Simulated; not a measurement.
In the unnamed program at the PBE level (PAW), KTaO₃ in the cubic perovskite structure (Pm-3m) relaxes to a = 4.024 Å. K has 12 nearest neighbours from 2.85 Å (cuboctahedral); Ta has 6 nearest neighbours from 2.01 Å (octahedral). Against the elements it lies at -2.64 eV/atom, with no fitted shifts.

The Kohn–Sham gap is 2.16 eV (indirect). The valence maximum lies at R and the conduction minimum at Γ. The screened hybrid HSE06 puts the gap at 3.49 eV. Gap from PBE with spin–orbit coupling: 2.02 eV.

An equation-of-state fit gives a bulk modulus of 188 GPa. The relaxed-ion elastic constants in GPa are C11 = 415, C12 = 75.1, C44 = 98.5. The elastic constants imply a Debye temperature near 594 K. Perturbation theory gives ε∞ = 5.41. Born charges are K +1.15, O -3.30, Ta +8.74 e. The phonon dispersion is unstable, down to 88i cm⁻¹. Without the LO–TO term the highest mode at Γ lies at 503 cm⁻¹. Bader charges are K +0.82, O -1.24, Ta +2.91 e.

Measured, for comparison: gap (eV) 3.64 [indirect; temperature not stated; as given in Burak Himmetoglu, Anderson Janotti, Journal of Physics Condensed Matter (2016), arXiv:1601.06205] against 2.16 (2.02 with spin–orbit coupling); HSE06 3.49; B₀ (GPa) 220 [temperature not stated; as given in S. Tinte, M. G. Stachiotti, C. O. Rodriguez et al., Physical review. B, Condensed matter (1998), arXiv:cond-mat/9809379] against 188; ε∞ 4.59 [room temperature; 300 K; as given in Yoshimasa Fujii, Tunetaro Sakudo, Journal of the Physical Society of Japan (1976), doi:10.1143/jpsj.41.888] against 5.41. The calculation is for a static lattice.

The PBE relaxation kept the symmetry of its start. The run is not spin-polarised. The references are the lowest solids computed at this level, not always the standard phases (solids in place of the gases). Spin–orbit coupling is left out wherever it is not named.

Potentials: the later of the program's two PAW sets.
